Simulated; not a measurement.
# CHSi+ (triplet): correlated methods under varied settings, part 2 of 2

Gaussian basis; the settings change from run to run.

### Step 7. BCCD(T) on UHF/def2-SVPD

in.yaml

```yaml
crystal:
  periodic: [false, false, false]
  atoms:
    - {symbol: Si, position_ang: [0.000000, -0.083231, 0.527232]}
    - {symbol: C, position_ang: [0.000000, 0.076222, -1.305753]}
    - {symbol: H, position_ang: [0.000000, 1.410897, 0.868536]}
basis:
  gaussian: {orbitals: def2-SVPD, point_charges: [{charge: -0.50, position_ang: [4.605, 0.485, 0.172]}]}
total_charge: 1
magnetization: {spin_polarized: true, initial_magnetization: 2}
correlation: {method: bccd_t, electrons: outside_noble_gas}
accuracy: high
```

Launch:

```
> dft run in.yaml --threads 1 --pin off --events-out ev --progress --plain --max-ram 2393MiB
```

Log, cut to the lines that bear on the results:

```text
Functional definition: HF
  name "HF"
  cite "Fock, Z. Phys. 61, 126 (1930) doi:10.1007/BF01340294"
  parent pbe
[...]
989 factors; integrals over basis functions are off by at most 3.8e-9 eV
[...]
mean field -8893.45385530 eV, -326.8284009826 hartree, gradient 1.5e-8 eV, S^2 2.798002; 12 other end points of the search recorded, 0 dependent functions left out
determinant -8893.45385530 eV, -326.8284009826 hartree, with singles and doubles -8897.73555223 eV, -326.9857504427 hartree
determinant -8892.92297380 eV, -326.8088914473 hartree, with singles and doubles -8897.69787908 eV, -326.9843659801 hartree
determinant -8892.18339069 eV, -326.7817122696 hartree, with singles and doubles -8896.53622314 eV, -326.9416759115 hartree
determinant -8892.11069054 eV, -326.7790405882 hartree, with singles and doubles -8897.00491853 eV, -326.9589001494 hartree
[...]
determinant -8891.12233454 eV, -326.7427191751 hartree, with singles and doubles -8896.02347177 eV, -326.9228326462 hartree
determinant -8893.45385530 eV, -326.8284009826 hartree, with singles and doubles -8897.83876066 eV, -326.9895432826 hartree
determinant -8892.92297380 eV, -326.8088914473 hartree, with singles and doubles -8897.79326597 eV, -326.9878713836 hartree
6 core orbitals not correlated: weight in the atoms' cores, before any rotation towards them, 1.000 or more for the frozen orbitals, at most 0.000 for the correlated occupied ones
reference -8893.45385530 eV, -326.8284009826 hartree; 5, 3 occupied and 41, 43 virtual orbitals, 989 factors
second order -3.19545675 eV of doubles, -0.00000000 eV of singles
cycle   1  -4.45555513 eV  change   -7.1e-2 eV  update   7.7e-2
[...]
cycle  46  -4.38472800 eV  change   6.2e-11 eV  update  4.1e-10
perturbative correction -0.33335517 eV, -0.0122505764 hartree
Total energy: -8898.17193846 eV, -327.0017873409 hartree
```

It took 12 s on 1 thread of Arm Neoverse V2, shared host; peak memory 0.27 GiB.

From the report: ⟨S²⟩ of the determinant 2.798 (pure triplet: 2.00); correlation -4.7181 eV; largest double amplitude 0.15. The determinant is far from a pure spin state, so its energy mixes those of several spin states (harmless only where they are near-degenerate, as at dissociation).

### Step 8. BCCD on ROHF/6-31G

in.yaml

```yaml
crystal:
  periodic: [false, false, false]
  atoms:
    - {symbol: Si, position_ang: [0.000000, -0.083231, 0.527232]}
    - {symbol: C, position_ang: [0.000000, 0.076222, -1.305753]}
    - {symbol: H, position_ang: [0.000000, 1.410897, 0.868536]}
basis:
  gaussian: {orbitals: 6-31G}
total_charge: 1
magnetization: {spin_polarized: false, initial_magnetization: 2}
correlation: {method: bccd, electrons: valence}
accuracy: high
scf: {omitted_lower_state_checks: [cluster_reference]}
output: {forces: true}
```

Same command.

Log, cut to the lines that bear on the results:

```text
Functional definition: HF
  name "HF"
  cite "Fock, Z. Phys. 61, 126 (1930) doi:10.1007/BF01340294"
  parent pbe
[...]
535 factors; integrals over basis functions are off by at most 3.8e-9 eV
[...]
mean field -8892.93586960 eV, -326.8093653593 hartree, gradient 4.8e-8 eV, S^2 2.000000; 9 other end points of the search recorded, 0 dependent functions left out
6 core orbitals not correlated: weight in the atoms' cores, before any rotation towards them, 1.000 or more for the frozen orbitals, at most 0.000 for the correlated occupied ones
reference -8892.93586960 eV, -326.8093653593 hartree; 5, 3 occupied and 13, 15 virtual orbitals, 535 factors
second order -2.30612721 eV of doubles, -0.03599494 eV of singles
cycle   1  -2.88956118 eV  change   -5.5e-1 eV  update   1.2e-1
[...]
cycle  40  -3.47980523 eV  change   6.7e-11 eV  update  9.3e-10
WARN: the results are in doubt because among natural orbitals full CI differs from the method by -0.225 eV
[...]
Total energy: -8896.41567483 eV, -326.9372458428 hartree
Atom 0 at     0.000000    -0.083231     0.527232 Å, force     0.000000     0.178336     0.107306 eV/Å
Atom 1 at     0.000000     0.076222    -1.305753 Å, force    -0.000000    -0.237049    -0.460692 eV/Å
Atom 2 at     0.000000     1.410897     0.868536 Å, force    -0.000000     0.058712     0.353387 eV/Å
Dipole moment:    -0.000000     0.027160     0.280503 e Å
In doubt: among natural orbitals full CI differs from the method by -0.225 eV
Checks for a lower state left out: cluster_reference
```

It took 1.5 s on 1 thread of Arm Neoverse V2, shared host.

From the report: correlation -3.4798 eV; largest double amplitude 0.18. The program marks this result as in doubt; its last lines say why.

### Step 9. CCSDT(Q) on UHF/6-31G

in.yaml

```yaml
crystal:
  periodic: [false, false, false]
  atoms:
    - {symbol: Si, position_ang: [0.000000, -0.083231, 0.527232]}
    - {symbol: C, position_ang: [0.000000, 0.076222, -1.305753]}
    - {symbol: H, position_ang: [0.000000, 1.410897, 0.868536]}
basis:
  gaussian: {orbitals: 6-31G}
total_charge: 1
magnetization: {spin_polarized: true, initial_magnetization: 2}
correlation: {method: ccsdt_q, electrons: all}
accuracy: high
```

The command is unchanged.

Log, cut to the lines that bear on the results:

```text
Functional definition: HF
  name "HF"
  cite "Fock, Z. Phys. 61, 126 (1930) doi:10.1007/BF01340294"
  parent pbe
[...]
535 factors; integrals over basis functions are off by at most 3.8e-9 eV
[...]
mean field -8893.62178873 eV, -326.8345724223 hartree, gradient 2.0e-8 eV, S^2 2.757440; 11 other end points of the search recorded, 0 dependent functions left out
determinant -8893.62178873 eV, -326.8345724223 hartree, with singles and doubles -8896.50078573 eV, -326.9403736106 hartree
determinant -8893.04066385 eV, -326.8132164770 hartree, with singles and doubles -8896.48713211 eV, -326.9398718496 hartree
determinant -8893.00275277 eV, -326.8118232705 hartree, with singles and doubles -8896.57242307 eV, -326.9430062345 hartree
determinant -8891.74061337 eV, -326.7654405032 hartree, with singles and doubles -8894.56268422 eV, -326.8691496938 hartree
determinant -8891.45535967 eV, -326.7549576231 hartree, with singles and doubles -8894.89856232 eV, -326.8814929867 hartree
determinant -8891.43188462 eV, -326.7540949307 hartree, with singles and doubles -8894.42202942 eV, -326.8639807254 hartree
determinant -8893.62178873 eV, -326.8345724223 hartree, with singles and doubles -8896.57306365 eV, -326.9430297753 hartree
determinant -8893.04066385 eV, -326.8132164770 hartree, with singles and doubles -8896.55963571 eV, -326.9425363078 hartree
determinant -8893.00275277 eV, -326.8118232705 hartree, with singles and doubles -8896.58124846 eV, -326.9433305616 hartree
reference -8893.00275277 eV, -326.8118232705 hartree; 11, 9 occupied and 13, 15 virtual orbitals, 535 factors
second order -2.38392610 eV of doubles, -0.00000000 eV of singles
cycle   1  -2.83897763 eV  change   -4.6e-1 eV  update   1.2e-1
[...]
cycle  47  -3.82160692 eV  change  -9.9e-10 eV  update   1.9e-9
perturbative correction -0.02239191 eV, -0.0008228873 hartree
Total energy: -8896.84675159 eV, -326.9530876217 hartree
```

It took 21 s on 1 thread of Arm Neoverse V2, shared host; peak memory 0.48 GiB.

From the report: ⟨S²⟩ of the determinant 2.030 (pure triplet: 2.00); correlation -3.8440 eV; T1 0.062; largest double amplitude 0.23.

### Step 10. BCCD/6-31G

Changes to in.yaml since step 9:

```diff
@@ -7,6 +7,7 @@
 basis:
-  gaussian: {orbitals: 6-31G}
+  gaussian: {orbitals: 6-31G, fitting: {mean_field: def2-universal-jkfit}}
 total_charge: 1
 magnetization: {spin_polarized: true, initial_magnetization: 2}
-correlation: {method: ccsdt_q, electrons: all}
-accuracy: high
+hamiltonian: {xc: {name: PBE}, pseudopotentials: {relativity: none}}
+correlation: {method: bccd, electrons: outside_noble_gas, diis_vectors: 2}
+scf: {lower_state_search: off}
```

Launched as before.

Log, cut to the lines that bear on the results:

```text
Functional definition: PBE
  name "PBE"
  cite "Perdew, Burke & Ernzerhof, Phys. Rev. Lett. 77, 3865 (1996) doi:10.1103/PhysRevLett.77.3865"
  parent pbe
[...]
221 factors; integrals over basis functions are off by at most 9.2e-2 eV
[...]
mean field -8908.57315974 eV, -327.3840251727 hartree, gradient 1.2e-6 eV, S^2 2.017401; 0 other end points of the search recorded, 0 dependent functions left out
6 core orbitals not correlated: weight in the atoms' cores, before any rotation towards them, 1.000 or more for the frozen orbitals, at most 0.000 for the correlated occupied ones
reference -8892.05070336 eV, -326.7768361001 hartree; 5, 3 occupied and 13, 15 virtual orbitals, 221 factors
second order -3.62210245 eV of doubles, -0.38680731 eV of singles
cycle   1  -3.88711108 eV  change    5.9e-2 eV  update   1.0e-1
[...]
cycle  36  -4.28379376 eV  change    2.6e-6 eV  update   9.2e-6
WARN: these amplitudes may be one of several solutions (largest doubles amplitude 0.18, level shift 0.28 eV)
Total energy: -8896.33449712 eV, -326.9342626170 hartree
Checks for a lower state left out: stability, starts, cluster_reference, orbital_swaps, neighbouring_geometries, increment
```

It took 0.57 s on 1 thread of Arm Neoverse V2, shared host.

From the report: ⟨S²⟩ of the determinant 2.017 (pure triplet: 2.00); correlation -4.2838 eV; largest double amplitude 0.18. The report flags that the cluster equations may have other roots.

### Step 11. All runs side by side


```
                                                level         correlated  functions  energy (eV)  from FCI (meV)    time
             CASCI(4,3)/6-31G (beside a point charge)                            24   -8898.3371                  0.48 s
                                  BCCD on UHF/6-31G †  outside noble gas         24   -8896.4162           302.8   2.2 s
                      BCCD/6-31G (on r2SCAN orbitals)  outside noble gas         24   -8896.3744           344.5   2.6 s
                                CCSD(T) on UHF/6-31G*  outside noble gas         36   -8899.2220                   3.1 s
MRCISD+Q(2,6)/def2-SVP (excited root 2 of an average)  outside noble gas         37   -8894.7383                   2.4 s
     BCCD(T) on UHF/def2-SVPD (beside a point charge)  outside noble gas         52   -8898.1719                    12 s
                                 BCCD on ROHF/6-31G †            valence         24   -8896.4157           303.3   1.5 s
                                CCSDT(Q) on UHF/6-31G                all         24   -8896.8468                    21 s
                       BCCD/6-31G (on PBE orbitals) †  outside noble gas         24   -8896.3345                  0.57 s
```

### Step 12. Summary of results

This closing draws on all 2 parts.

```
quantity                                             value
    runs                                                 9
quickest  CASCI(4,3)/6-31G (beside a point charge), 0.48 s
 slowest                       CCSDT(Q) on UHF/6-31G, 21 s
```

What this shows: Total energies in different bases, with other cores or another treatment of relativity can't be set against each other. CCSDT(Q) on UHF/6-31G took 43 times as long as CASCI(4,3)/6-31G (beside a point charge); the jobs differ in more than the method. Among the correlated runs with a miss given, it spans +303 to +345 meV. Cores frozen from Kohn-Sham orbitals shift the total energy.
